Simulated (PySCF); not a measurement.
PySCF job for hydrazine cation (H4N2), SMILES NN (connectivity only; charge and spin as stated), charge +1, multiplicity 2, B3LYP/def2-TZVPD. Geometry optimised at ωB97X-D3(BJ)/def2-TZVP. The multiplicity is an assumed one; other spin states were not compared.

```python
import numpy as np
from pyscf import gto, scf, dft, lo
from pyscf.data import radii
from pyscf.prop.polarizability import uks as pol

mol = gto.M(
    atom='''
    N     0.00000000   -0.00000000   -0.65249130
    N    -0.00000000    0.00000000    0.65249130
    H    -0.00000000   -0.88201311   -1.15056960
    H    -0.00000000    0.88201311   -1.15056960
    H     0.00000000    0.88201311    1.15056960
    H     0.00000000   -0.88201311    1.15056960
    ''',
    basis='def2-TZVPD',
    charge=1,
    spin=1,
    max_memory=1600,
    verbose=4,
)
mf = dft.UKS(mol, xc='b3lyp').density_fit(auxbasis='def2-universal-jkfit')
mf.grids.level = 3
mf.conv_tol = 1e-10
mf.max_cycle = 100
mf.kernel()
fine, coarse = mf.grids, dft.Grids(mol).set(level=1).build(with_non0tab=True)
for _ in range(3):  # follow internal instabilities
    mf.grids = coarse
    mo, _, stable, _ = mf.stability(return_status=True, nroots=4)
    mf.grids = fine
    if stable:
        break
    mf.kernel(mf.make_rdm1(mo, mf.mo_occ))
mf.analyze()

# [left out here: the lines that compute and print the populations, bond orders and multipoles]
```

It prints:

```
PySCF version 2.14.0

[INPUT] verbose = 4
[INPUT] num. atoms = 6
[INPUT] num. electrons = 17
[INPUT] charge = 1
[INPUT] spin (= nelec alpha-beta = 2S) = 1
[INPUT] symmetry False subgroup None
[INPUT] Mole.unit = angstrom
[INPUT] Symbol           X                Y                Z      unit          X                Y                Z       unit  Magmom
[INPUT]  1 N      0.000000000000   0.000000000000  -0.652491300000 AA    0.000000000000   0.000000000000  -1.233029855661 Bohr   0.0
[INPUT]  2 N      0.000000000000   0.000000000000   0.652491300000 AA    0.000000000000   0.000000000000   1.233029855661 Bohr   0.0
[INPUT]  3 H      0.000000000000  -0.882013110000  -1.150569600000 AA    0.000000000000  -1.666763216176  -2.174261431250 Bohr   0.0
[INPUT]  4 H      0.000000000000   0.882013110000  -1.150569600000 AA    0.000000000000   1.666763216176  -2.174261431250 Bohr   0.0
[INPUT]  5 H      0.000000000000   0.882013110000   1.150569600000 AA    0.000000000000   1.666763216176   2.174261431250 Bohr   0.0
[INPUT]  6 H      0.000000000000  -0.882013110000   1.150569600000 AA    0.000000000000  -1.666763216176   2.174261431250 Bohr   0.0

nuclear repulsion = 43.3042628100553
number of shells = 46
number of NR pGTOs = 148
number of NR cGTOs = 110
basis = def2-TZVPD
ecp = {}


******** <class 'pyscf.df.df_jk.DFUKS'> ********
method = DFUKS
initial guess = minao
damping factor = 0
level_shift factor = 0
DIIS = <class 'pyscf.scf.diis.CDIIS'>
diis_start_cycle = 1
diis_space = 8
diis_damp = 0
SCF conv_tol = 1e-10
SCF conv_tol_grad = None
SCF max_cycles = 100
direct_scf = False
number electrons alpha = 9  beta = 8
XC library pyscf.dft.libxc version 7.1.2
    S. Lehtola, C. Steigemann, M. J. T. Oliveira, and M. A. L. Marques,  SoftwareX 7, 1–5 (2018)
XC functionals = b3lyp
    P. J. Stephens, F. J. Devlin, C. F. Chabalowski, and M. J. Frisch,  J. Phys. Chem. 98, 11623 (1994)
radial grids:
    Treutler-Ahlrichs [JCP 102, 346 (1995); DOI:10.1063/1.469408] (M4) radial grids

becke partition: Becke, JCP 88, 2547 (1988); DOI:10.1063/1.454033
pruning grids: <function nwchem_prune>
grids dens level: 3
symmetrized grids: False
atomic radii adjust function: <function treutler_atomic_radii_adjust>
small_rho_cutoff = 0
Set gradient conv threshold to 1e-05
tot grids = 67040
******** <class 'pyscf.df.df.DF'> ********
auxbasis = def2-universal-jkfit
init E= -112.1100981389
  alpha nocc = 9  HOMO = -0.169475291555159  LUMO = -0.0171393958566188
  beta  nocc = 8  HOMO = -0.404951685640057  LUMO = -0.169475291555166

WARN: HOMO -0.169475291555159 >= LUMO -0.169475291555166

cycle= 1 E= -111.62014226632  delta_E= 0.49  |g|= 0.13  |ddm|= 1.17
  alpha nocc = 9  HOMO = -0.519593826561508  LUMO = -0.217007358290849
  beta  nocc = 8  HOMO = -0.677367199560354  LUMO = -0.38067121128574
  HOMO = -0.519593826562  LUMO = -0.380671211286  gap/eV = 3.78028
cycle= 2 E= -111.627015982831  delta_E= -0.00687  |g|= 0.0945  |ddm|= 0.188
  alpha nocc = 9  HOMO = -0.488446218461402  LUMO = -0.206634984252303
  beta  nocc = 8  HOMO = -0.638953216502625  LUMO = -0.345211542893804
  HOMO = -0.488446218461  LUMO = -0.345211542894  gap/eV = 3.89761
cycle= 3 E= -111.630316850557  delta_E= -0.0033  |g|= 0.0303  |ddm|= 0.0567
  alpha nocc = 9  HOMO = -0.495386979574999  LUMO = -0.205822506724532
  beta  nocc = 8  HOMO = -0.641832963258576  LUMO = -0.347345550825839
  HOMO = -0.495386979575  LUMO = -0.347345550826  gap/eV = 4.02841
cycle= 4 E= -111.630701334303  delta_E= -0.000384  |g|= 0.00321  |ddm|= 0.0208
  alpha nocc = 9  HOMO = -0.495508082675872  LUMO = -0.205649423529874
  beta  nocc = 8  HOMO = -0.641017178962283  LUMO = -0.346191908494877
  HOMO = -0.495508082676  LUMO = -0.346191908495  gap/eV = 4.06310
cycle= 5 E= -111.630708875928  delta_E= -7.54e-06  |g|= 0.000969  |ddm|= 0.00349
  alpha nocc = 9  HOMO = -0.49585909941489  LUMO = -0.205753966388185
  beta  nocc = 8  HOMO = -0.641056310686668  LUMO = -0.346286926185602
  HOMO = -0.495859099415  LUMO = -0.346286926186  gap/eV = 4.07007
cycle= 6 E= -111.630709591643  delta_E= -7.16e-07  |g|= 0.000209  |ddm|= 0.00118
  alpha nocc = 9  HOMO = -0.49584748741589  LUMO = -0.205745678414841
  beta  nocc = 8  HOMO = -0.641031540487216  LUMO = -0.346253770911527
  HOMO = -0.495847487416  LUMO = -0.346253770912  gap/eV = 4.07065
cycle= 7 E= -111.63070963624  delta_E= -4.46e-08  |g|= 2.69e-05  |ddm|= 0.000267
  alpha nocc = 9  HOMO = -0.495843530817087  LUMO = -0.205745553513911
  beta  nocc = 8  HOMO = -0.641030368440394  LUMO = -0.346253220977889
  HOMO = -0.495843530817  LUMO = -0.346253220978  gap/eV = 4.07056
cycle= 8 E= -111.630709637035  delta_E= -7.95e-10  |g|= 1.88e-06  |ddm|= 4.45e-05
  alpha nocc = 9  HOMO = -0.495843694955379  LUMO = -0.205745482173298
  beta  nocc = 8  HOMO = -0.641030764071058  LUMO = -0.346253426826838
  HOMO = -0.495843694955  LUMO = -0.346253426827  gap/eV = 4.07056
cycle= 9 E= -111.630709637037  delta_E= -2.9e-12  |g|= 1.81e-07  |ddm|= 4.97e-06
[...]
spin_pop of  1 N 4f-1     -0.00001
spin_pop of  1 N 4f+0      0.00005
spin_pop of  1 N 4f+1      0.00000
spin_pop of  1 N 4f+2     -0.00009
spin_pop of  1 N 4f+3     -0.00001
spin_pop of  2 H 1s       -0.01528
spin_pop of  2 H 2s       -0.00019
spin_pop of  2 H 3s       -0.00000
spin_pop of  2 H 2px       0.00114
spin_pop of  2 H 2py       0.00001
spin_pop of  2 H 2pz      -0.00001
spin_pop of  2 H 3px       0.00011
spin_pop of  2 H 3py      -0.00004
spin_pop of  2 H 3pz       0.00000
spin_pop of  3 H 1s       -0.01528
spin_pop of  3 H 2s       -0.00019
spin_pop of  3 H 3s       -0.00000
spin_pop of  3 H 2px       0.00114
spin_pop of  3 H 2py       0.00001
spin_pop of  3 H 2pz      -0.00001
spin_pop of  3 H 3px       0.00011
spin_pop of  3 H 3py      -0.00004
spin_pop of  3 H 3pz       0.00000
spin_pop of  4 H 1s       -0.01528
spin_pop of  4 H 2s       -0.00019
spin_pop of  4 H 3s       -0.00000
spin_pop of  4 H 2px       0.00114
spin_pop of  4 H 2py       0.00001
spin_pop of  4 H 2pz      -0.00001
spin_pop of  4 H 3px       0.00011
spin_pop of  4 H 3py      -0.00004
spin_pop of  4 H 3pz       0.00000
spin_pop of  5 H 1s       -0.01528
spin_pop of  5 H 2s       -0.00019
spin_pop of  5 H 3s       -0.00000
spin_pop of  5 H 2px       0.00114
spin_pop of  5 H 2py       0.00001
spin_pop of  5 H 2pz      -0.00001
spin_pop of  5 H 3px       0.00011
spin_pop of  5 H 3py      -0.00004
spin_pop of  5 H 3pz       0.00000
 ** Mulliken Spin Density (per atom)  **
spin density of  0 N =      0.52852
spin density of  1 N =      0.52852
spin density of  2 H =     -0.01426
spin density of  3 H =     -0.01426
spin density of  4 H =     -0.01426
spin density of  5 H =     -0.01426
 ** Mulliken pop alpha/beta on meta-lowdin orthogonal AOs **
 ** Mulliken pop       alpha | beta **
pop of  0 N 1s        0.99995 | 0.99996
pop of  0 N 2s        0.62297 | 0.60311
pop of  0 N 3s        0.00171 | 0.00173
pop of  0 N 4s        0.00065 | 0.00065
pop of  0 N 5s        0.00031 | 0.00032
pop of  0 N 6s        0.00013 | 0.00013
pop of  0 N 2px       0.99072 | 0.49795
pop of  0 N 2py       0.66263 | 0.65164
pop of  0 N 2pz       0.53422 | 0.53315
pop of  0 N 3px       0.00262 | 0.00050
pop of  0 N 3py       0.00156 | 0.00152
pop of  0 N 3pz       0.00266 | 0.00261
pop of  0 N 4px       0.00004 | 0.00000
pop of  0 N 4py       0.00054 | 0.00053
pop of  0 N 4pz       0.00015 | 0.00017
pop of  0 N 3dxy     -0.00000 | -0.00000
pop of  0 N 3dyz      0.00049 | 0.00041
pop of  0 N 3dz^2     0.00145 | 0.00157
pop of  0 N 3dxz      0.00164 | 0.00091
pop of  0 N 3dx2-y2    0.00114 | 0.00189
pop of  0 N 4dxy     -0.00000 | 0.00000
pop of  0 N 4dyz      0.00051 | 0.00051
pop of  0 N 4dz^2     0.00003 | 0.00002
pop of  0 N 4dxz      0.00066 | 0.00000
pop of  0 N 4dx2-y2    0.00006 | 0.00004
pop of  0 N 5dxy     -0.00000 | -0.00000
pop of  0 N 5dyz      0.00060 | 0.00060
pop of  0 N 5dz^2     0.00003 | 0.00004
pop of  0 N 5dxz      0.00120 | 0.00000
pop of  0 N 5dx2-y2    0.00017 | 0.00019
pop of  0 N 4f-3      0.00025 | 0.00038
pop of  0 N 4f-2     -0.00000 | 0.00000
pop of  0 N 4f-1      0.00004 | 0.00005
pop of  0 N 4f+0      0.00046 | 0.00041
pop of  0 N 4f+1      0.00011 | 0.00011
pop of  0 N 4f+2      0.00037 | 0.00047
pop of  0 N 4f+3      0.00008 | 0.00009
pop of  1 N 1s        0.99995 | 0.99996
pop of  1 N 2s        0.62297 | 0.60311
pop of  1 N 3s        0.00171 | 0.00173
pop of  1 N 4s        0.00065 | 0.00065
pop of  1 N 5s        0.00031 | 0.00032
pop of  1 N 6s        0.00013 | 0.00013
pop of  1 N 2px       0.99072 | 0.49795
pop of  1 N 2py       0.66263 | 0.65164
pop of  1 N 2pz       0.53422 | 0.53315
pop of  1 N 3px       0.00262 | 0.00050
pop of  1 N 3py       0.00156 | 0.00152
pop of  1 N 3pz       0.00266 | 0.00261
pop of  1 N 4px       0.00004 | 0.00000
pop of  1 N 4py       0.00054 | 0.00053
pop of  1 N 4pz       0.00015 | 0.00017
pop of  1 N 3dxy      0.00000 | 0.00000
pop of  1 N 3dyz      0.00049 | 0.00041
pop of  1 N 3dz^2     0.00145 | 0.00157
pop of  1 N 3dxz      0.00164 | 0.00091
pop of  1 N 3dx2-y2    0.00114 | 0.00189
pop of  1 N 4dxy      0.00000 | 0.00000
pop of  1 N 4dyz      0.00051 | 0.00051
pop of  1 N 4dz^2     0.00003 | 0.00002
pop of  1 N 4dxz      0.00066 | 0.00000
pop of  1 N 4dx2-y2    0.00006 | 0.00004
pop of  1 N 5dxy     -0.00000 | -0.00000
pop of  1 N 5dyz      0.00060 | 0.00060
pop of  1 N 5dz^2     0.00003 | 0.00004
pop of  1 N 5dxz      0.00120 | 0.00000
pop of  1 N 5dx2-y2    0.00017 | 0.00019
pop of  1 N 4f-3      0.00025 | 0.00038
pop of  1 N 4f-2      0.00000 | 0.00000
pop of  1 N 4f-1      0.00004 | 0.00005
pop of  1 N 4f+0      0.00046 | 0.00041
pop of  1 N 4f+1      0.00011 | 0.00011
pop of  1 N 4f+2      0.00037 | 0.00047
pop of  1 N 4f+3      0.00008 | 0.00009
pop of  2 H 1s        0.32527 | 0.34055
pop of  2 H 2s        0.00349 | 0.00368
pop of  2 H 3s        0.00280 | 0.00280
pop of  2 H 2px       0.00134 | 0.00020
pop of  2 H 2py       0.00048 | 0.00047
pop of  2 H 2pz       0.00054 | 0.00055
pop of  2 H 3px       0.00012 | 0.00001
pop of  2 H 3py       0.00039 | 0.00043
pop of  2 H 3pz       0.00048 | 0.00047
pop of  3 H 1s        0.32527 | 0.34055
pop of  3 H 2s        0.00349 | 0.00368
pop of  3 H 3s        0.00280 | 0.00280
pop of  3 H 2px       0.00134 | 0.00020
pop of  3 H 2py       0.00048 | 0.00047
pop of  3 H 2pz       0.00054 | 0.00055
pop of  3 H 3px       0.00012 | 0.00001
pop of  3 H 3py       0.00039 | 0.00043
pop of  3 H 3pz       0.00048 | 0.00047
pop of  4 H 1s        0.32527 | 0.34055
pop of  4 H 2s        0.00349 | 0.00368
pop of  4 H 3s        0.00280 | 0.00280
pop of  4 H 2px       0.00134 | 0.00020
pop of  4 H 2py       0.00048 | 0.00047
pop of  4 H 2pz       0.00054 | 0.00055
pop of  4 H 3px       0.00012 | 0.00001
pop of  4 H 3py       0.00039 | 0.00043
pop of  4 H 3pz       0.00048 | 0.00047
pop of  5 H 1s        0.32527 | 0.34055
pop of  5 H 2s        0.00349 | 0.00368
pop of  5 H 3s        0.00280 | 0.00280
pop of  5 H 2px       0.00134 | 0.00020
pop of  5 H 2py       0.00048 | 0.00047
pop of  5 H 2pz       0.00054 | 0.00055
pop of  5 H 3px       0.00012 | 0.00001
pop of  5 H 3py       0.00039 | 0.00043
pop of  5 H 3pz       0.00048 | 0.00047
In total             9.00000 | 8.00000
 [note: PySCF takes these on meta-Lowdin orbitals]
 ** Mulliken atomic charges   ( Nelec_alpha | Nelec_beta ) **
charge of  0N =     -0.13186  (     3.83019      3.30167 )
charge of  1N =     -0.13186  (     3.83019      3.30167 )
charge of  2H =      0.31593  (     0.33491      0.34917 )
charge of  3H =      0.31593  (     0.33491      0.34917 )
charge of  4H =      0.31593  (     0.33491      0.34917 )
charge of  5H =      0.31593  (     0.33491      0.34917 )

WARN: System has nonzero charge 1; the dipole moment is origin-dependent.
Location of origin: [0. 0. 0.]

Dipole moment(X, Y, Z, Debye):  0.00000,  0.00000,  0.00000
Mulliken charges [-0.0524 -0.0524  0.2762  0.2762  0.2762  0.2762] spin [ 0.5529  0.5529 -0.0264 -0.0264 -0.0264 -0.0264]
lowdin charges [0.1671 0.1671 0.1664 0.1664 0.1664 0.1664] spin [0.4864 0.4864 0.0068 0.0068 0.0068 0.0068]
meta_lowdin charges [-0.1319 -0.1319  0.3159  0.3159  0.3159  0.3159] spin [ 0.5285  0.5285 -0.0143 -0.0143 -0.0143 -0.0143]
bond order N1-N2: Mayer 1.266, Wiberg (Lowdin) 2.230
bond order N1-H3: Mayer 0.928, Wiberg (Lowdin) 0.920
bond order N2-H3: Mayer -0.009, Wiberg (Lowdin) 0.187
bond order N1-H4: Mayer 0.928, Wiberg (Lowdin) 0.920
bond order N2-H4: Mayer -0.009, Wiberg (Lowdin) 0.187
bond order N1-H5: Mayer -0.009, Wiberg (Lowdin) 0.187
bond order N2-H5: Mayer 0.928, Wiberg (Lowdin) 0.920
bond order N1-H6: Mayer -0.009, Wiberg (Lowdin) 0.187
bond order N2-H6: Mayer 0.928, Wiberg (Lowdin) 0.920
dipole / D [0. 0. 0.] traceless quadrupole (Buckingham) / D A [[-7.9873 -0.     -0.    ]
 [-0.      2.5964 -0.    ]
 [-0.     -0.      5.3909]]
ESP charges [-0.3627 -0.3627  0.4314  0.4314  0.4314  0.4314]
Isotropic polarizability 16.7045914562
Polarizability anisotropy 9.59661864594
```

The run converged.
